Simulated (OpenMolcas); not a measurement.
# O3 (ozone): a chain of runs

We compute a single-point energy (HF/def2-TZVPP), then a single-point energy (CASSCF(18,12)/def2-TZVPP), then the energy (CASPT2(18,12)/def2-TZVPP), then the energy, then the energy (SC-NEVPT2(18,12)/def2-TZVPP), then a single-point energy of O3 (ozone). 

The results are computed with OpenMolcas 26.06.

**Experimental background.**

From NIST CCCBDB, for the gas: dipole moment 0.53 D.

How close the calculation comes is told below.

## (1) The structure to begin with

O3 has 3 atoms, charge 0, and is taken as a singlet. SMILES: `O=[O+][O-]`. The shape is that of a PBE0-D4/def2-TZVP optimisation.

Bond lengths: O1–O2 1.238 Å, O2–O3 1.238 Å. Angles: O1–O2–O3 118.4°.

## (2) The energy at HF/def2-TZVPP (run 1)

step1.input reads:

```
* O3 Hartree-Fock

&GATEWAY
 BasLib
 $CurrDir
 Coord
 3
 angstrom
 O        0.848700      -0.535900       0.409500
 O       -0.228900      -0.317600      -0.159400
 O       -0.619800       0.853500      -0.250100
 Basis
 def2-TZVPP
 Group
 NoSym

&SEWARD

&SCF
 PrOrbitals
 1 2
```

The basis set def2-TZVPP is read from a file made from the Basis Set Exchange's data (not shown).

Command:

```bash
$ export MOLCAS_MEM=1860
$ pymolcas step1.input > step1.log
```

Log (excerpt; [...] marks lines left out):

```text
--- Start Module: gateway ---
[...]
--- Stop Module: gateway /rc=_RC_ALL_IS_WELL_ ---
--- Start Module: seward ---
[...]
      Basis functions           93
--- Stop Module: seward /rc=_RC_ALL_IS_WELL_ ---
[...]
--- Start Module: scf ---
[...]
       Convergence after  12 Iterations
[...]
::    Total SCF energy                               -224.3628083029
[...]
      Total spin, S                                     0.0000000000
[...]
      Total electronic charge=   24.000000
      Total            charge=   -0.000000
[...]
      Dipole Moment (debye):
      Origin of the operator (angstrom)=   -0.0000   -0.0000    0.0000
                   X= -4.6106E-01               Y= -6.3954E-01               Z= -3.2105E-01           Total=  8.5127E-01
      Quadrupole Moment (debye*angstrom):
[...]
--- Stop Module: scf /rc=_RC_ALL_IS_WELL_ ---
[...]
```

Wall time 6.9 s (1 thread of Arm Neoverse V1, shared host); peak memory 0.51 GiB.

## (3) A single-point energy at CASSCF(18,12)/def2-TZVPP (run 2)

step2.input reads:

```
&GATEWAY
 BasLib=$CurrDir
 Coord
 3
 angstrom
 O        0.848700      -0.535900       0.409500
 O       -0.228900      -0.317600      -0.159400
 O       -0.619800       0.853500      -0.250100
 Basis=def2-TZVPP
 Group=NoSym

&SEWARD

&RASSCF
 FileOrb=$CurrDir/step1.ScfOrb
 Spin=1
 Nactel=18 0 0
 Inactive=3
 Ras2=12
 OrbListing=Few
```

The basis set def2-TZVPP is read from a file made from the Basis Set Exchange's data (not shown).

Command:

```bash
$ export MOLCAS_MEM=1860
$ pymolcas step2.input > step2.log
```

Log (excerpt; [...] marks lines left out):

```text
--- Start Module: gateway ---
[...]
--- Stop Module: gateway /rc=_RC_ALL_IS_WELL_ ---
--- Start Module: seward ---
[...]
      Basis functions           93
--- Stop Module: seward /rc=_RC_ALL_IS_WELL_ ---
[...]
--- Start Module: rasscf ---
[...]
      Number of active orbitals                 12
[...]
      Spin quantum number                      0.0
[...]
      Active orbitals                           12
[...]
      Number of CSFs                         15730
[...]
      Number of root(s) required                 1
[...]
      Convergence after  9 iterations
[...]
      printout of CI-coefficients larger than  0.05 for root  1
      energy=    -224.586240
      conf/sym  111111111111     Coeff  Weight
             1  222222222000  -0.92097 0.84819
             5  222222220200   0.26743 0.07152
           391  2222u222dud0   0.07242 0.00524
           394  2222u222udd0   0.07880 0.00621
           637  222u2222du0d  -0.05663 0.00321
           640  222u2222ud0d  -0.06002 0.00360
[...]
      Natural orbitals and occupation numbers for root  1
      sym 1:   1.998472   1.997908   1.997368   1.962718   1.954668   1.965881   1.992686   1.990783   1.819120   0.217561
               0.055306   0.047529
[...]
::    RASSCF root number  1 Total energy:   -224.58624018
[...]
      Total electronic charge=   24.000000
      Total            charge=   -0.000000
[...]
      Dipole Moment (debye):
      Origin of the operator (angstrom)=   -0.0000   -0.0000    0.0000
                   X= -3.3177E-01               Y= -4.6029E-01               Z= -2.3103E-01           Total=  6.1263E-01
      Quadrupole Moment (debye*angstrom):
[...]
--- Stop Module: rasscf /rc=_RC_ALL_IS_WELL_ ---
[...]
```

Run time: 19 s. Hardware: 1 thread of Arm Neoverse V1, shared host; peak memory 0.51 GiB.

## (4) The energy at CASPT2(18,12)/def2-TZVPP (run 3)

step3.inp reads:

```
&GATEWAY
 BASLIB = $CurrDir
 COORD
 3
 angstrom
 O        0.848700      -0.535900       0.409500
 O       -0.228900      -0.317600      -0.159400
 O       -0.619800       0.853500      -0.250100
 BASIS = def2-TZVPP
 GROUP = NoSym

&SEWARD

&RASSCF
 FILEORB = $CurrDir/step2.RasOrb
 SPIN = 1
 NACTEL = 18 0 0
 INACTIVE = 3
 RAS2 = 12
 ORBLISTING = Few

&CASPT2
 IPEA = 0.25
 IMAGINARY = 0.1
 FROZEN = 3
```

The basis set def2-TZVPP is read from a file made from the Basis Set Exchange's data (not shown).

Command:

```bash
$ export MOLCAS_MEM=1860
$ pymolcas step3.inp > step3.log
```

Log (excerpt; [...] marks lines left out):

```text
--- Start Module: gateway ---
[...]
--- Stop Module: gateway /rc=_RC_ALL_IS_WELL_ ---
[...]
      Basis functions           93
[...]
--- Start Module: rasscf ---
[...]
      Number of active orbitals                 12
[...]
      Spin quantum number                      0.0
[...]
      Active orbitals                           12
[...]
      Number of CSFs                         15730
[...]
      Number of root(s) required                 1
[...]
      Convergence after  8 iterations
[...]
      printout of CI-coefficients larger than  0.05 for root  1
      energy=    -224.586240
      conf/sym  111111111111     Coeff  Weight
             1  222222222000  -0.92097 0.84819
             5  222222220200   0.26743 0.07152
           391  2222u222dud0   0.07242 0.00524
           394  2222u222udd0   0.07880 0.00621
           637  222u2222du0d  -0.05663 0.00321
           640  222u2222ud0d  -0.06002 0.00360
[...]
      Natural orbitals and occupation numbers for root  1
      sym 1:   1.998472   1.997908   1.997368   1.962716   1.954667   1.965880   1.992688   1.990785   1.819124   0.217558
               0.055306   0.047528
[...]
::    RASSCF root number  1 Total energy:   -224.58624018
[...]
      Total electronic charge=   24.000000
      Total            charge=   -0.000000
[...]
      Dipole Moment (debye):
      Origin of the operator (angstrom)=   -0.0000   -0.0000    0.0000
                   X= -3.3177E-01               Y= -4.6030E-01               Z= -2.3104E-01           Total=  6.1264E-01
      Quadrupole Moment (debye*angstrom):
[...]
--- Stop Module: rasscf /rc=_RC_ALL_IS_WELL_ ---
[...]
--- Start Module: caspt2 ---
[...]
 ###    WARNING: User changed nr of frozen orbitals.                         ###
 ###############################################################################
[...]
      E2 (Variational):          -0.5238156792
      Total energy:            -225.1100558552
[...]
      Reference weight:           0.90060
[...]
::    CASPT2 Root  1     Total energy:   -225.11005586
[...]
--- Stop Module: caspt2 /rc=_RC_ALL_IS_WELL_ ---
[...]
```

Wall time 40 s (1 thread of Arm Neoverse V1, shared host); peak memory 0.51 GiB.

## (5) The energy at CASPT2[IPEA 0](18,12)/def2-TZVPP (run 4)

step4.input reads:

```
* O3 CASPT2

&gateway
  baslib=$CurrDir
  coord
  3
  angstrom
  O        0.848700      -0.535900       0.409500
  O       -0.228900      -0.317600      -0.159400
  O       -0.619800       0.853500      -0.250100
  basis=def2-TZVPP
  group=NoSym

&seward

&rasscf
  fileorb=$CurrDir/step2.RasOrb
  spin=1
  nactel=18 0 0
  inactive=3
  ras2=12
  orblisting=Few

&caspt2
  ipea=0
  imaginary=0.1
  frozen=3
```

The basis set def2-TZVPP is read from a file made from the Basis Set Exchange's data (not shown).

Command:

```bash
$ export MOLCAS_MEM=1860
$ pymolcas step4.input > step4.log
```

Log (excerpt; [...] marks lines left out):

```text
--- Start Module: gateway ---
[...]
--- Stop Module: gateway /rc=_RC_ALL_IS_WELL_ ---
[...]
      Basis functions           93
[...]
--- Start Module: rasscf ---
[...]
      Number of active orbitals                 12
[...]
      Spin quantum number                      0.0
[...]
      Active orbitals                           12
[...]
      Number of CSFs                         15730
[...]
      Number of root(s) required                 1
[...]
      Convergence after  8 iterations
[...]
      printout of CI-coefficients larger than  0.05 for root  1
      energy=    -224.586240
      conf/sym  111111111111     Coeff  Weight
             1  222222222000  -0.92097 0.84819
             5  222222220200   0.26743 0.07152
           391  2222u222dud0   0.07242 0.00524
           394  2222u222udd0   0.07880 0.00621
           637  222u2222du0d  -0.05663 0.00321
           640  222u2222ud0d  -0.06002 0.00360
[...]
      Natural orbitals and occupation numbers for root  1
      sym 1:   1.998472   1.997908   1.997368   1.962716   1.954667   1.965880   1.992688   1.990785   1.819124   0.217558
               0.055306   0.047528
[...]
::    RASSCF root number  1 Total energy:   -224.58624018
[...]
      Total electronic charge=   24.000000
      Total            charge=   -0.000000
[...]
      Dipole Moment (debye):
      Origin of the operator (angstrom)=   -0.0000   -0.0000    0.0000
                   X= -3.3177E-01               Y= -4.6030E-01               Z= -2.3104E-01           Total=  6.1264E-01
      Quadrupole Moment (debye*angstrom):
[...]
--- Stop Module: rasscf /rc=_RC_ALL_IS_WELL_ ---
[...]
--- Start Module: caspt2 ---
[...]
 ###    WARNING: User changed nr of frozen orbitals.                         ###
 ###############################################################################
[...]
      E2 (Variational):          -0.5275507414
      Total energy:            -225.1137909174
[...]
      Reference weight:           0.89847
[...]
::    CASPT2 Root  1     Total energy:   -225.11379092
[...]
--- Stop Module: caspt2 /rc=_RC_ALL_IS_WELL_ ---
[...]
```

Run time: 40 s. Hardware: 1 thread of Arm Neoverse V1, shared host; peak memory 0.51 GiB.

## (6) The energy at SC-NEVPT2(18,12)/def2-TZVPP (run 5)

step5.input reads:

```
&GATEWAY
  BasLib=$CurrDir
  Coord
  3
  angstrom
  O        0.848700      -0.535900       0.409500
  O       -0.228900      -0.317600      -0.159400
  O       -0.619800       0.853500      -0.250100
  Basis=def2-TZVPP
  Group=NoSym

&SEWARD

&RASSCF
  FileOrb=$CurrDir/step2.RasOrb
  Spin=1
  Nactel=18 0 0
  Inactive=3
  Ras2=12
  OrbListing=Few

&CASPT2
  SC-NEVPT2
  Frozen=3
```

The basis set def2-TZVPP is read from a file made from the Basis Set Exchange's data (not shown).

Command:

```bash
$ export MOLCAS_MEM=1860
$ pymolcas step5.input > step5.log
```

Log (excerpt; [...] marks lines left out):

```text
--- Start Module: gateway ---
[...]
--- Stop Module: gateway /rc=_RC_ALL_IS_WELL_ ---
[...]
      Basis functions           93
[...]
--- Start Module: rasscf ---
[...]
      Number of active orbitals                 12
[...]
      Spin quantum number                      0.0
[...]
      Active orbitals                           12
[...]
      Number of CSFs                         15730
[...]
      Number of root(s) required                 1
[...]
      Convergence after  8 iterations
[...]
      printout of CI-coefficients larger than  0.05 for root  1
      energy=    -224.586240
      conf/sym  111111111111     Coeff  Weight
             1  222222222000  -0.92097 0.84819
             5  222222220200   0.26743 0.07152
           391  2222u222dud0   0.07242 0.00524
           394  2222u222udd0   0.07880 0.00621
           637  222u2222du0d  -0.05663 0.00321
           640  222u2222ud0d  -0.06002 0.00360
[...]
      Natural orbitals and occupation numbers for root  1
      sym 1:   1.998472   1.997908   1.997368   1.962716   1.954667   1.965880   1.992688   1.990785   1.819124   0.217558
               0.055306   0.047528
[...]
::    RASSCF root number  1 Total energy:   -224.58624018
[...]
      Total electronic charge=   24.000000
      Total            charge=   -0.000000
[...]
      Dipole Moment (debye):
      Origin of the operator (angstrom)=   -0.0000   -0.0000    0.0000
                   X= -3.3177E-01               Y= -4.6030E-01               Z= -2.3104E-01           Total=  6.1264E-01
      Quadrupole Moment (debye*angstrom):
[...]
--- Stop Module: rasscf /rc=_RC_ALL_IS_WELL_ ---
[...]
--- Start Module: caspt2 ---
[...]
 ###    WARNING: User changed nr of frozen orbitals.                         ###
 ###############################################################################
[...]
      E2 (Variational):          -0.4907680366
[...]
      E2 (Variational):          -0.4800683631
      Total energy:            -225.0663085391
[...]
      Reference weight:           0.91804
[...]
::    SC-NEVPT2 Root  1     Total energy:   -225.06630854
[...]
--- Stop Module: caspt2 /rc=_RC_ALL_IS_WELL_ ---
[...]
```

It took 57 s on 1 thread of Arm Neoverse V1, shared host; peak memory 0.51 GiB.

## (7) The energy at PC-NEVPT2(18,12)/def2-TZVPP (run 6)

step6.inp reads:

```
>>> EXPORT MOLCAS_PRINT=2
&GATEWAY
BasLib=$CurrDir
Coord
3
angstrom
O        0.848700      -0.535900       0.409500
O       -0.228900      -0.317600      -0.159400
O       -0.619800       0.853500      -0.250100
Basis=def2-TZVPP
Group=NoSym
&SEWARD
&RASSCF
FileOrb=$CurrDir/step2.RasOrb
Spin=1
Nactel=18 0 0
Inactive=3
Ras2=12
OrbListing=Few
&CASPT2
PC-NEVPT2
Frozen=3
```

The basis set def2-TZVPP is read from a file made from the Basis Set Exchange's data (not shown).

Command:

```bash
$ export MOLCAS_MEM=1860
$ pymolcas step6.inp > step6.log
```

Log (excerpt; [...] marks lines left out):

```text
--- Start Module: gateway ---
[...]
--- Stop Module: gateway /rc=_RC_ALL_IS_WELL_ ---
[...]
      Basis functions           93
[...]
--- Start Module: rasscf ---
[...]
      Number of active orbitals                 12
[...]
      Spin quantum number                      0.0
[...]
      Active orbitals                           12
[...]
      Number of CSFs                         15730
[...]
      Number of root(s) required                 1
[...]
      Convergence after  8 iterations
[...]
      printout of CI-coefficients larger than  0.05 for root  1
      energy=    -224.586240
      conf/sym  111111111111     Coeff  Weight
             1  222222222000  -0.92097 0.84819
             5  222222220200   0.26743 0.07152
           391  2222u222dud0   0.07242 0.00524
           394  2222u222udd0   0.07880 0.00621
           637  222u2222du0d  -0.05663 0.00321
           640  222u2222ud0d  -0.06002 0.00360
[...]
      Natural orbitals and occupation numbers for root  1
      sym 1:   1.998472   1.997908   1.997368   1.962716   1.954667   1.965880   1.992688   1.990785   1.819124   0.217558
               0.055306   0.047528
[...]
::    RASSCF root number  1 Total energy:   -224.58624018
[...]
      Total electronic charge=   24.000000
      Total            charge=   -0.000000
[...]
      Dipole Moment (debye):
      Origin of the operator (angstrom)=   -0.0000   -0.0000    0.0000
                   X= -3.3177E-01               Y= -4.6030E-01               Z= -2.3104E-01           Total=  6.1264E-01
      Quadrupole Moment (debye*angstrom):
[...]
--- Stop Module: rasscf /rc=_RC_ALL_IS_WELL_ ---
[...]
--- Start Module: caspt2 ---
[...]
 ###    WARNING: User changed nr of frozen orbitals.                         ###
 ###############################################################################
[...]
      E2 (Variational):          -0.4907680366
[...]
      E2 (Variational):          -0.4800683631
      Total energy:            -225.0663085391
[...]
      Reference weight:           0.91804
[...]
::    PC-NEVPT2 Root  1     Total energy:   -225.07700821
[...]
--- Stop Module: caspt2 /rc=_RC_ALL_IS_WELL_ ---
[...]
```

It took 58 s on 1 thread of Arm Neoverse V1, shared host; peak memory 0.51 GiB.

## (8) What came out

| quantity | value |
| --- | --- |
| run 1, HF/def2-TZVPP: total energy | -224.36281 Eh |
| run 1, HF/def2-TZVPP: dipole moment | 0.85 D |
| run 1, HF/def2-TZVPP: HOMO energy | -13.36 eV |
| run 1, HF/def2-TZVPP: LUMO energy | -0.75 eV |
| run 1, HF/def2-TZVPP: HOMO–LUMO gap | 12.60 eV |
| run 2, CASSCF(18,12)/def2-TZVPP: total energy | -224.58624 Eh |
| run 2, CASSCF(18,12)/def2-TZVPP: dipole moment (CASSCF density) | 0.61 D |
| run 3, CASPT2(18,12)/def2-TZVPP: total energy | -225.11006 Eh |
| run 3, CASPT2(18,12)/def2-TZVPP: dipole moment (CASSCF density) | 0.61 D |
| run 4, CASPT2[IPEA 0](18,12)/def2-TZVPP: total energy | -225.11379 Eh |
| run 4, CASPT2[IPEA 0](18,12)/def2-TZVPP: dipole moment (CASSCF density) | 0.61 D |
| run 5, SC-NEVPT2(18,12)/def2-TZVPP: total energy | -225.06631 Eh |
| run 5, SC-NEVPT2(18,12)/def2-TZVPP: dipole moment (CASSCF density) | 0.61 D |
| run 6, PC-NEVPT2(18,12)/def2-TZVPP: total energy | -225.07701 Eh |
| run 6, PC-NEVPT2(18,12)/def2-TZVPP: dipole moment (CASSCF density) | 0.61 D |

What this shows: Mulliken charges (run 1, HF/def2-TZVPP) run from -0.19 on O1 to +0.37 on O2. At HF/def2-TZVPP: Experiment gives 0.53 D for the dipole moment (NIST CCCBDB), so the computed value is 0.32 D (61 %) too high. Mulliken charges (run 2, CASSCF(18,12)/def2-TZVPP) run from -0.15 on O1 to +0.29 on O2.
